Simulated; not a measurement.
Skutterudite CoSb₃: how far can PBE be trusted?

Programs: an electronic-structure code.

**Question.** For which of these properties of skutterudite CoSb₃ does PBE miss the measurement, in which direction and by how much: lattice constant a, bulk modulus, band gap, formation enthalpy?

**Answer.** PBE is well off the measurement for the lattice constant a (+0.89 %); bulk modulus (-10.8 %); band gap (-0.42 eV against a measured 0.63 eV, at least halved by HSE06). The gap's verdict hangs on that one reference: measured gaps of CoSb₃ scatter widely, and some are far smaller.  In between, or not called against an uncorrected reference: formation enthalpy (-0.008 eV/atom).

```
property                                              PBE     LDA  PBEsol   HSE06    PBE0  reference  PBE less reference
-------------------------------------------------  ------  ------  ------  ------  ------  ---------  ------------------
lattice parameter a (Å)                             9.117   8.915   8.985   9.004   9.001     9.037*             +0.89 %
bulk modulus B0 (GPa)                                84.7     103    96.8       –       –    95 ± 5*             -10.8 %
cohesive energy (eV/atom)                            3.45    4.65    4.01       –       –          –                   –
band gap (eV), at the measured cell, all with SOC    0.21    0.11       –    0.55       –      0.63*            -0.42 eV
formation enthalpy (eV/atom)                       -0.178  -0.246  -0.223  -0.163  -0.180     -0.17*      -0.008 eV/atom
```

Where no measured value is used, PBE differs from PBEsol by -0.56 eV/atom in the cohesive energy.

A star marks values at room or unstated temperature without corrections; heat and zero-point motion as a rule enlarge cells and lower moduli and gaps.

Called well off clearly beyond 0.30 eV for the band gap, 0.200 eV/atom for the formation enthalpy (bounds picked here from the quality of each reference); the lattice constant a is called against an uncorrected reference, since a correction would as a rule widen the miss or is far smaller; the bulk modulus is called against an uncorrected reference, since a correction would as a rule widen the miss or is far smaller.

The references are measured values: lattice constant a room temperature, bulk modulus room temperature, band gap unstated, formation enthalpy room temperature.

Unless a row names a cell, each level is at its own relaxed cell.

Density-functional gaps are differences of (generalised) Kohn–Sham levels.

Caveats: an element that serves as reference relaxed to a cell well above its measured volume (PBE). The program's density-functional and Hartree–Fock values are scalar-relativistic unless marked +SOC, with PAW data made under PBE.

References as tabulated in Alexeev et al. (2016), arXiv:1601.07731; Kim et al. (2020), doi:10.1038/s41597-020-00723-8; Zhang et al. (2018), doi:10.1038/s41524-018-0065-z.
